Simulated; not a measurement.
# B₂SiH (doublet): PBE, BLYP, r2SCAN, B97M-V, PBE0, B3LYP, wB97M-V over vertical spin and charge gaps, def2-QZVPP

Aim: run B₂SiH (doublet) with these functionals over vertical spin and charge gaps, and hold them against the top wave-function level at the same points.

Program: an electronic-structure code, Gaussian basis. Level of theory: def2-QZVPP, all electrons in the functionals. These are calculated values, not measurements.

Plan: PBE, BLYP, r2SCAN, B97M-V, PBE0, B3LYP, wB97M-V, at charge 0, doublet; charge 0, quartet; charge 1, singlet; charge 1, triplet.

2 further runs of the same task are left out: 2 set aside as unsound or not needed.

## (1) The geometry

The geometry is a PBE0/def2-TZVP stationary point (not a proven minimum).

4 atoms, charge 0, spin multiplicity 2.

Atoms are counted from 1 here; the program's logs count them from 0.

Bond lengths: B1–B2 1.556 Å, B1–Si3 1.803 Å, B2–Si3 2.031 Å, B2–H4 1.184 Å. Angles: B2–B1–Si3 74.0°, B1–B2–Si3 58.6°, B1–B2–H4 160.2°, Si3–B2–H4 141.2°, B1–Si3–B2 47.4°.

No dispersion term is added; B97M-V, wB97M-V hold VV10 nonlocal correlation. B3LYP takes the VWN-RPA correlation.

The geometry shown and the zero of energy belong to the point charge 0, doublet. The yardstick, UCCSD(T), and other wave-function levels (R restricted, U unrestricted, valence and pair active spaces) come from earlier runs.

## (2) PBE, charge 0, doublet

in.yaml reads:

```yaml
crystal:
  periodic: [false, false, false]
  atoms:
    - {symbol: B, position_ang: [0.000000, -1.009164, 0.569007]}
    - {symbol: B, position_ang: [0.000000, 0.390881, 1.246852]}
    - {symbol: Si, position_ang: [0.000000, 0.194266, -0.774114]}
    - {symbol: H, position_ang: [0.000000, 1.218527, 2.093499]}
basis:
  gaussian: {orbitals: "def2-QZVPP.json"}
magnetization: {spin_polarized: true, initial_magnetization: 1}
hamiltonian: {xc: {name: PBE}}
output: {orbitals: {seedname: orbitals}}
```

Launch:

```bash
dft run in.yaml --threads 1 --pin off --events-out ev --progress --plain --max-ram 2393MiB
```

Standard output (excerpt; [...] marks lines left out):

```text
Functional definition: PBE
  name "PBE"
  cite "Perdew, Burke & Ernzerhof, Phys. Rev. Lett. 77, 3865 (1996) doi:10.1103/PhysRevLett.77.3865"
  parent pbe
[...]
805 factors; their error is unknown
[...]
mean field -9236.63734941 eV, -339.4401617732 hartree, gradient 4.9e-5 eV, S^2 0.754750; 5 other end points of the search recorded, 0 dependent functions left out
reference -9236.63738852 eV, -339.4401632104 hartree; 13, 12 occupied and 201, 202 virtual orbitals, 805 factors
Total energy: -9236.63738852 eV, -339.4401632104 hartree
```

It took 15 s on 1 thread of Arm Neoverse V2, shared host; peak memory 0.42 GiB.

From the report: ⟨S²⟩ of the determinant 0.755 (pure doublet: 0.75).

## (3) PBE, charge 0, quartet

in.yaml, as its differences from that of step 2:

```diff
@@ -9,3 +9,3 @@
   gaussian: {orbitals: "def2-QZVPP.json"}
-magnetization: {spin_polarized: true, initial_magnetization: 1}
+magnetization: {spin_polarized: true, initial_magnetization: 3}
 hamiltonian: {xc: {name: PBE}}
```

Launched as before.

Standard output (excerpt; [...] marks lines left out):

```text
Functional definition: PBE
  name "PBE"
  cite "Perdew, Burke & Ernzerhof, Phys. Rev. Lett. 77, 3865 (1996) doi:10.1103/PhysRevLett.77.3865"
  parent pbe
[...]
805 factors; their error is unknown
[...]
mean field -9234.44913527 eV, -339.3597463868 hartree, gradient 8.4e-6 eV, S^2 3.758422; 13 other end points of the search recorded, 0 dependent functions left out
reference -9234.44917768 eV, -339.3597479451 hartree; 14, 11 occupied and 200, 203 virtual orbitals, 805 factors
Total energy: -9234.44917768 eV, -339.3597479451 hartree
```

It took 55 s on 1 thread of Arm Neoverse V2, shared host; peak memory 0.56 GiB.

From the report: ⟨S²⟩ of the determinant 3.758 (pure quartet: 3.75).

From charge 0, doublet: +50.5 kcal/mol.

## (4) PBE, charge 1, singlet

in.yaml, as its differences from that of step 3:

```diff
@@ -9,3 +9,4 @@
   gaussian: {orbitals: "def2-QZVPP.json"}
-magnetization: {spin_polarized: true, initial_magnetization: 3}
+total_charge: 1
+magnetization: {spin_polarized: true, initial_magnetization: 0}
 hamiltonian: {xc: {name: PBE}}
```

Same command.

Standard output (excerpt; [...] marks lines left out):

```text
Functional definition: PBE
  name "PBE"
  cite "Perdew, Burke & Ernzerhof, Phys. Rev. Lett. 77, 3865 (1996) doi:10.1103/PhysRevLett.77.3865"
  parent pbe
[...]
805 factors; their error is unknown
[...]
mean field -9227.44572079 eV, -339.1023756517 hartree, gradient 2.7e-5 eV, S^2 0.551354; 11 other end points of the search recorded, 0 dependent functions left out
reference -9227.44576205 eV, -339.1023771679 hartree; 12, 12 occupied and 202, 202 virtual orbitals, 805 factors
Total energy: -9227.44576205 eV, -339.1023771679 hartree
```

Wall time 43 s (1 thread of Arm Neoverse V2, shared host); peak memory 0.55 GiB.

From the report: ⟨S²⟩ of the determinant 0.551 (pure singlet: 0.00). The determinant is far from a pure spin state, so its energy mixes those of several spin states (harmless only where they are near-degenerate, as at dissociation).

From charge 0, doublet: +212.0 kcal/mol.

## (5) PBE, charge 1, triplet

in.yaml, as its differences from that of step 4:

```diff
@@ -10,3 +10,3 @@
 total_charge: 1
-magnetization: {spin_polarized: true, initial_magnetization: 0}
+magnetization: {spin_polarized: true, initial_magnetization: 2}
 hamiltonian: {xc: {name: PBE}}
```

The command is unchanged.

Standard output (excerpt; [...] marks lines left out):

```text
Functional definition: PBE
  name "PBE"
  cite "Perdew, Burke & Ernzerhof, Phys. Rev. Lett. 77, 3865 (1996) doi:10.1103/PhysRevLett.77.3865"
  parent pbe
[...]
805 factors; their error is unknown
[...]
mean field -9227.28058542 eV, -339.0963070388 hartree, gradient 1.0e-5 eV, S^2 2.005652; 6 other end points of the search recorded, 0 dependent functions left out
reference -9227.28062798 eV, -339.0963086029 hartree; 13, 11 occupied and 201, 203 virtual orbitals, 805 factors
Total energy: -9227.28062798 eV, -339.0963086029 hartree
```

Run time: 17 s. Hardware: 1 thread of Arm Neoverse V2, shared host; peak memory 0.41 GiB.

From the report: ⟨S²⟩ of the determinant 2.006 (pure triplet: 2.00).

From charge 0, doublet: +215.8 kcal/mol.

## (6) BLYP, charge 0, doublet

in.yaml, as its differences from that of step 5:

```diff
@@ -9,5 +9,3 @@
   gaussian: {orbitals: "def2-QZVPP.json"}
-total_charge: 1
-magnetization: {spin_polarized: true, initial_magnetization: 2}
-hamiltonian: {xc: {name: PBE}}
-output: {orbitals: {seedname: orbitals}}
+magnetization: {spin_polarized: true, initial_magnetization: 1}
+hamiltonian: {xc: {name: BLYP}}
```

The command is unchanged.

Standard output (excerpt; [...] marks lines left out):

```text
Functional definition: BLYP
  name "BLYP"
  cite "Becke, Phys. Rev. A 38, 3098 (1988) doi:10.1103/PhysRevA.38.3098"
  cite "Lee, Yang & Parr, Phys. Rev. B 37, 785 (1988) doi:10.1103/PhysRevB.37.785"
[...]
805 factors; their error is unknown
[...]
mean field -9242.33295970 eV, -339.6494715906 hartree, gradient 4.1e-6 eV, S^2 0.753861; 5 other end points of the search recorded, 0 dependent functions left out
reference -9242.33324030 eV, -339.6494819027 hartree; 13, 12 occupied and 201, 202 virtual orbitals, 805 factors
Total energy: -9242.33324030 eV, -339.6494819027 hartree
```

Run time: 17 s. Hardware: 1 thread of Arm Neoverse V2, shared host; peak memory 0.41 GiB.

From the report: ⟨S²⟩ of the determinant 0.754 (pure doublet: 0.75).

## (7) BLYP, charge 0, quartet

in.yaml, as its differences from that of step 6:

```diff
@@ -9,3 +9,3 @@
   gaussian: {orbitals: "def2-QZVPP.json"}
-magnetization: {spin_polarized: true, initial_magnetization: 1}
+magnetization: {spin_polarized: true, initial_magnetization: 3}
 hamiltonian: {xc: {name: BLYP}}
```

Launched as before.

Standard output (excerpt; [...] marks lines left out):

```text
Functional definition: BLYP
  name "BLYP"
  cite "Becke, Phys. Rev. A 38, 3098 (1988) doi:10.1103/PhysRevA.38.3098"
  cite "Lee, Yang & Parr, Phys. Rev. B 37, 785 (1988) doi:10.1103/PhysRevB.37.785"
[...]
805 factors; their error is unknown
[...]
mean field -9240.05903919 eV, -339.5659065533 hartree, gradient 6.2e-6 eV, S^2 3.755750; 14 other end points of the search recorded, 0 dependent functions left out
reference -9240.05932562 eV, -339.5659170792 hartree; 14, 11 occupied and 200, 203 virtual orbitals, 805 factors
Total energy: -9240.05932562 eV, -339.5659170792 hartree
```

Wall time 54 s (1 thread of Arm Neoverse V2, shared host); peak memory 0.56 GiB.

From the report: ⟨S²⟩ of the determinant 3.756 (pure quartet: 3.75).

From charge 0, doublet: +52.4 kcal/mol.

## (8) BLYP, charge 1, singlet

in.yaml, as its differences from that of step 7:

```diff
@@ -9,3 +9,4 @@
   gaussian: {orbitals: "def2-QZVPP.json"}
-magnetization: {spin_polarized: true, initial_magnetization: 3}
+total_charge: 1
+magnetization: {spin_polarized: true, initial_magnetization: 0}
 hamiltonian: {xc: {name: BLYP}}
```

Same command.

Standard output (excerpt; [...] marks lines left out):

```text
Functional definition: BLYP
  name "BLYP"
  cite "Becke, Phys. Rev. A 38, 3098 (1988) doi:10.1103/PhysRevA.38.3098"
  cite "Lee, Yang & Parr, Phys. Rev. B 37, 785 (1988) doi:10.1103/PhysRevB.37.785"
[...]
805 factors; their error is unknown
[...]
mean field -9233.34521738 eV, -339.3191781524 hartree, gradient 1.9e-5 eV, S^2 0.565003; 15 other end points of the search recorded, 0 dependent functions left out
reference -9233.34550901 eV, -339.3191888698 hartree; 12, 12 occupied and 202, 202 virtual orbitals, 805 factors
Total energy: -9233.34550901 eV, -339.3191888698 hartree
```

Run time: 61 s. Hardware: 1 thread of Arm Neoverse V2, shared host; peak memory 0.56 GiB.

From the report: ⟨S²⟩ of the determinant 0.565 (pure singlet: 0.00). The determinant is far from a pure spin state, so its energy mixes those of several spin states (harmless only where they are near-degenerate, as at dissociation).

From charge 0, doublet: +207.3 kcal/mol.

## (9) BLYP, charge 1, triplet

in.yaml, as its differences from that of step 8:

```diff
@@ -10,3 +10,3 @@
 total_charge: 1
-magnetization: {spin_polarized: true, initial_magnetization: 0}
+magnetization: {spin_polarized: true, initial_magnetization: 2}
 hamiltonian: {xc: {name: BLYP}}
```

The command is unchanged.

Standard output (excerpt; [...] marks lines left out):

```text
Functional definition: BLYP
  name "BLYP"
  cite "Becke, Phys. Rev. A 38, 3098 (1988) doi:10.1103/PhysRevA.38.3098"
  cite "Lee, Yang & Parr, Phys. Rev. B 37, 785 (1988) doi:10.1103/PhysRevB.37.785"
[...]
805 factors; their error is unknown
[...]
mean field -9233.17532196 eV, -339.3129346111 hartree, gradient 1.3e-5 eV, S^2 2.004405; 4 other end points of the search recorded, 0 dependent functions left out
reference -9233.17561586 eV, -339.3129454115 hartree; 13, 11 occupied and 201, 203 virtual orbitals, 805 factors
Total energy: -9233.17561586 eV, -339.3129454115 hartree
```

It took 17 s on 1 thread of Arm Neoverse V2, shared host; peak memory 0.42 GiB.

From the report: ⟨S²⟩ of the determinant 2.004 (pure triplet: 2.00).

From charge 0, doublet: +211.2 kcal/mol.

## (10) r2SCAN, charge 0, doublet

in.yaml, as its differences from that of step 9:

```diff
@@ -9,4 +9,3 @@
   gaussian: {orbitals: "def2-QZVPP.json"}
-total_charge: 1
-magnetization: {spin_polarized: true, initial_magnetization: 2}
-hamiltonian: {xc: {name: BLYP}}
+magnetization: {spin_polarized: true, initial_magnetization: 1}
+hamiltonian: {xc: {name: r2SCAN}}
```

Same command.

Standard output (excerpt; [...] marks lines left out):

```text
Functional definition: r2SCAN
  name "r2SCAN"
  cite "Furness, Kaplan, Ning, Perdew & Sun, J. Phys. Chem. Lett. 11, 8208 (2020) doi:10.1021/acs.jpclett.0c02405"
  cite "Furness, Kaplan, Ning, Perdew & Sun, J. Phys. Chem. Lett. 11, 9248 (2020) doi:10.1021/acs.jpclett.0c03077"
  parent r2scan
[...]
805 factors; their error is unknown
[...]
mean field -9241.07683241 eV, -339.6033097643 hartree, gradient 3.6e-5 eV, S^2 0.760728; 9 other end points of the search recorded, 0 dependent functions left out
reference -9241.07685089 eV, -339.6033104433 hartree; 13, 12 occupied and 201, 202 virtual orbitals, 805 factors
Total energy: -9241.07685089 eV, -339.6033104433 hartree
```

It took 69 s on 1 thread of Arm Neoverse V2, shared host; peak memory 0.52 GiB.

From the report: ⟨S²⟩ of the determinant 0.761 (pure doublet: 0.75).

## (11) r2SCAN, charge 0, quartet

in.yaml, as its differences from that of step 10:

```diff
@@ -9,3 +9,3 @@
   gaussian: {orbitals: "def2-QZVPP.json"}
-magnetization: {spin_polarized: true, initial_magnetization: 1}
+magnetization: {spin_polarized: true, initial_magnetization: 3}
 hamiltonian: {xc: {name: r2SCAN}}
```

Same command.

Standard output (excerpt; [...] marks lines left out):

```text
Functional definition: r2SCAN
  name "r2SCAN"
  cite "Furness, Kaplan, Ning, Perdew & Sun, J. Phys. Chem. Lett. 11, 8208 (2020) doi:10.1021/acs.jpclett.0c02405"
  cite "Furness, Kaplan, Ning, Perdew & Sun, J. Phys. Chem. Lett. 11, 9248 (2020) doi:10.1021/acs.jpclett.0c03077"
  parent r2scan
[...]
805 factors; their error is unknown
[...]
mean field -9239.12642578 eV, -339.5316336427 hartree, gradient 6.0e-6 eV, S^2 3.770239; 11 other end points of the search recorded, 0 dependent functions left out
reference -9239.12644499 eV, -339.5316343486 hartree; 14, 11 occupied and 200, 203 virtual orbitals, 805 factors
Total energy: -9239.12644499 eV, -339.5316343486 hartree
```

Wall time 2 min (1 thread of Arm Neoverse V2, shared host); peak memory 0.63 GiB.

From the report: ⟨S²⟩ of the determinant 3.770 (pure quartet: 3.75).

From charge 0, doublet: +45.0 kcal/mol.

## (12) r2SCAN, charge 1, singlet

in.yaml, as its differences from that of step 11:

```diff
@@ -9,3 +9,4 @@
   gaussian: {orbitals: "def2-QZVPP.json"}
-magnetization: {spin_polarized: true, initial_magnetization: 3}
+total_charge: 1
+magnetization: {spin_polarized: true, initial_magnetization: 0}
 hamiltonian: {xc: {name: r2SCAN}}
```

The command is unchanged.

Standard output (excerpt; [...] marks lines left out):

```text
Functional definition: r2SCAN
  name "r2SCAN"
  cite "Furness, Kaplan, Ning, Perdew & Sun, J. Phys. Chem. Lett. 11, 8208 (2020) doi:10.1021/acs.jpclett.0c02405"
  cite "Furness, Kaplan, Ning, Perdew & Sun, J. Phys. Chem. Lett. 11, 9248 (2020) doi:10.1021/acs.jpclett.0c03077"
  parent r2scan
[...]
805 factors; their error is unknown
[...]
mean field -9231.87353925 eV, -339.2650949788 hartree, gradient 1.5e-5 eV, S^2 0.781643; 15 other end points of the search recorded, 0 dependent functions left out
reference -9231.87355526 eV, -339.2650955673 hartree; 12, 12 occupied and 202, 202 virtual orbitals, 805 factors
Total energy: -9231.87355526 eV, -339.2650955673 hartree
```

It took 2.2 min on 1 thread of Arm Neoverse V2, shared host; peak memory 0.64 GiB.

From the report: ⟨S²⟩ of the determinant 0.782 (pure singlet: 0.00). The determinant is far from a pure spin state, so its energy mixes those of several spin states (harmless only where they are near-degenerate, as at dissociation).

From charge 0, doublet: +212.2 kcal/mol.

## (13) r2SCAN, charge 1, triplet

in.yaml, as its differences from that of step 12:

```diff
@@ -10,3 +10,3 @@
 total_charge: 1
-magnetization: {spin_polarized: true, initial_magnetization: 0}
+magnetization: {spin_polarized: true, initial_magnetization: 2}
 hamiltonian: {xc: {name: r2SCAN}}
```

Launched as before.

Standard output (excerpt; [...] marks lines left out):

```text
Functional definition: r2SCAN
  name "r2SCAN"
  cite "Furness, Kaplan, Ning, Perdew & Sun, J. Phys. Chem. Lett. 11, 8208 (2020) doi:10.1021/acs.jpclett.0c02405"
  cite "Furness, Kaplan, Ning, Perdew & Sun, J. Phys. Chem. Lett. 11, 9248 (2020) doi:10.1021/acs.jpclett.0c03077"
  parent r2scan
[...]
805 factors; their error is unknown
[...]
mean field -9231.74980711 eV, -339.2605479066 hartree, gradient 1.1e-5 eV, S^2 2.020818; 6 other end points of the search recorded, 0 dependent functions left out
reference -9231.74982306 eV, -339.2605484927 hartree; 13, 11 occupied and 201, 203 virtual orbitals, 805 factors
Total energy: -9231.74982306 eV, -339.2605484927 hartree
```

Wall time 38 s (1 thread of Arm Neoverse V2, shared host); peak memory 0.48 GiB.

From the report: ⟨S²⟩ of the determinant 2.021 (pure triplet: 2.00).

From charge 0, doublet: +215.1 kcal/mol.

## (14) B97M-V, charge 0, doublet

in.yaml, as its differences from that of step 13:

```diff
@@ -9,4 +9,3 @@
   gaussian: {orbitals: "def2-QZVPP.json"}
-total_charge: 1
-magnetization: {spin_polarized: true, initial_magnetization: 2}
-hamiltonian: {xc: {name: r2SCAN}}
+magnetization: {spin_polarized: true, initial_magnetization: 1}
+hamiltonian: {xc: {name: B97M-V}}
```

Launched as before.

Standard output (excerpt; [...] marks lines left out):

```text
Functional definition: B97M-V
  name "B97M-V"
  cite "Mardirossian & Head-Gordon, J. Chem. Phys. 142, 074111 (2015) doi:10.1063/1.4907719"
  cite "Becke, J. Chem. Phys. 107, 8554 (1997) doi:10.1063/1.475007"
  cite "Vydrov & Van Voorhis, J. Chem. Phys. 133, 244103 (2010) doi:10.1063/1.3521275"
  # Of w^i u^j: cxij and so on, Table III.
[...]
  gx(w, u) = cx00 + cx01*u + cx02*u^2 + (cx10 + cx11*u)*w
[...]
  gos(w, u) = cos00 + cos01*u + cos03*u^3 + cos10*w + cos32*w^3*u^2
[...]
      + integral(e_c_pw_mod_opposite_spin*gos(b97_w_opposite, b97_u_opposite)) + vv10(b, c)
805 factors; their error is unknown
[...]
mean field -9241.44532531 eV, -339.6168516283 hartree, gradient 1.4e-5 eV, S^2 0.756415; 7 other end points of the search recorded, 0 dependent functions left out
reference -9241.44538404 eV, -339.6168537870 hartree; 13, 12 occupied and 201, 202 virtual orbitals, 805 factors
Total energy: -9241.44538404 eV, -339.6168537870 hartree
```

It took 58 s on 1 thread of Arm Neoverse V2, shared host; peak memory 0.53 GiB.

From the report: ⟨S²⟩ of the determinant 0.756 (pure doublet: 0.75).

## (15) B97M-V, charge 0, quartet

in.yaml, as its differences from that of step 14:

```diff
@@ -9,3 +9,3 @@
   gaussian: {orbitals: "def2-QZVPP.json"}
-magnetization: {spin_polarized: true, initial_magnetization: 1}
+magnetization: {spin_polarized: true, initial_magnetization: 3}
 hamiltonian: {xc: {name: B97M-V}}
```

Same command.

Standard output (excerpt; [...] marks lines left out):

```text
Functional definition: B97M-V
  name "B97M-V"
  cite "Mardirossian & Head-Gordon, J. Chem. Phys. 142, 074111 (2015) doi:10.1063/1.4907719"
  cite "Becke, J. Chem. Phys. 107, 8554 (1997) doi:10.1063/1.475007"
  cite "Vydrov & Van Voorhis, J. Chem. Phys. 133, 244103 (2010) doi:10.1063/1.3521275"
  # Of w^i u^j: cxij and so on, Table III.
[...]
  gx(w, u) = cx00 + cx01*u + cx02*u^2 + (cx10 + cx11*u)*w
[...]
  gos(w, u) = cos00 + cos01*u + cos03*u^3 + cos10*w + cos32*w^3*u^2
[...]
      + integral(e_c_pw_mod_opposite_spin*gos(b97_w_opposite, b97_u_opposite)) + vv10(b, c)
805 factors; their error is unknown
[...]
mean field -9239.34167203 eV, -339.5395437965 hartree, gradient 8.2e-6 eV, S^2 3.760647; 13 other end points of the search recorded, 0 dependent functions left out
reference -9239.34173479 eV, -339.5395461026 hartree; 14, 11 occupied and 200, 203 virtual orbitals, 805 factors
Total energy: -9239.34173479 eV, -339.5395461026 hartree
```

It took 4.1 min on 1 thread of Arm Neoverse V2, shared host; peak memory 0.71 GiB.

From the report: ⟨S²⟩ of the determinant 3.761 (pure quartet: 3.75).

From charge 0, doublet: +48.5 kcal/mol.

## (16) B97M-V, charge 1, singlet

in.yaml, as its differences from that of step 15:

```diff
@@ -9,3 +9,4 @@
   gaussian: {orbitals: "def2-QZVPP.json"}
-magnetization: {spin_polarized: true, initial_magnetization: 3}
+total_charge: 1
+magnetization: {spin_polarized: true, initial_magnetization: 0}
 hamiltonian: {xc: {name: B97M-V}}
```

Same command.

Standard output (excerpt; [...] marks lines left out):

```text
Functional definition: B97M-V
  name "B97M-V"
  cite "Mardirossian & Head-Gordon, J. Chem. Phys. 142, 074111 (2015) doi:10.1063/1.4907719"
  cite "Becke, J. Chem. Phys. 107, 8554 (1997) doi:10.1063/1.475007"
  cite "Vydrov & Van Voorhis, J. Chem. Phys. 133, 244103 (2010) doi:10.1063/1.3521275"
  # Of w^i u^j: cxij and so on, Table III.
[...]
  gx(w, u) = cx00 + cx01*u + cx02*u^2 + (cx10 + cx11*u)*w
[...]
  gos(w, u) = cos00 + cos01*u + cos03*u^3 + cos10*w + cos32*w^3*u^2
[...]
      + integral(e_c_pw_mod_opposite_spin*gos(b97_w_opposite, b97_u_opposite)) + vv10(b, c)
805 factors; their error is unknown
[...]
mean field -9232.25184117 eV, -339.2789973181 hartree, gradient 7.6e-6 eV, S^2 0.577209; 14 other end points of the search recorded, 0 dependent functions left out
reference -9232.25190200 eV, -339.2789995536 hartree; 12, 12 occupied and 202, 202 virtual orbitals, 805 factors
Total energy: -9232.25190200 eV, -339.2789995536 hartree
```

Run time: 4 min. Hardware: 1 thread of Arm Neoverse V2, shared host; peak memory 0.71 GiB.

From the report: ⟨S²⟩ of the determinant 0.577 (pure singlet: 0.00). The determinant is far from a pure spin state, so its energy mixes those of several spin states (harmless only where they are near-degenerate, as at dissociation).

From charge 0, doublet: +212.0 kcal/mol.

## (17) B97M-V, charge 1, triplet

in.yaml, as its differences from that of step 16:

```diff
@@ -10,3 +10,3 @@
 total_charge: 1
-magnetization: {spin_polarized: true, initial_magnetization: 0}
+magnetization: {spin_polarized: true, initial_magnetization: 2}
 hamiltonian: {xc: {name: B97M-V}}
```

The command is unchanged.

Standard output (excerpt; [...] marks lines left out):

```text
Functional definition: B97M-V
  name "B97M-V"
  cite "Mardirossian & Head-Gordon, J. Chem. Phys. 142, 074111 (2015) doi:10.1063/1.4907719"
  cite "Becke, J. Chem. Phys. 107, 8554 (1997) doi:10.1063/1.475007"
  cite "Vydrov & Van Voorhis, J. Chem. Phys. 133, 244103 (2010) doi:10.1063/1.3521275"
  # Of w^i u^j: cxij and so on, Table III.
[...]
  gx(w, u) = cx00 + cx01*u + cx02*u^2 + (cx10 + cx11*u)*w
[...]
  gos(w, u) = cos00 + cos01*u + cos03*u^3 + cos10*w + cos32*w^3*u^2
[...]
      + integral(e_c_pw_mod_opposite_spin*gos(b97_w_opposite, b97_u_opposite)) + vv10(b, c)
805 factors; their error is unknown
[...]
mean field -9232.22715370 eV, -339.2780900703 hartree, gradient 1.4e-5 eV, S^2 2.010250; 6 other end points of the search recorded, 0 dependent functions left out
reference -9232.22721552 eV, -339.2780923420 hartree; 13, 11 occupied and 201, 203 virtual orbitals, 805 factors
Total energy: -9232.22721552 eV, -339.2780923420 hartree
```

Wall time 53 s (1 thread of Arm Neoverse V2, shared host); peak memory 0.54 GiB.

From the report: ⟨S²⟩ of the determinant 2.010 (pure triplet: 2.00).

From charge 0, doublet: +212.6 kcal/mol.

(Continued in part 2 of 2.)
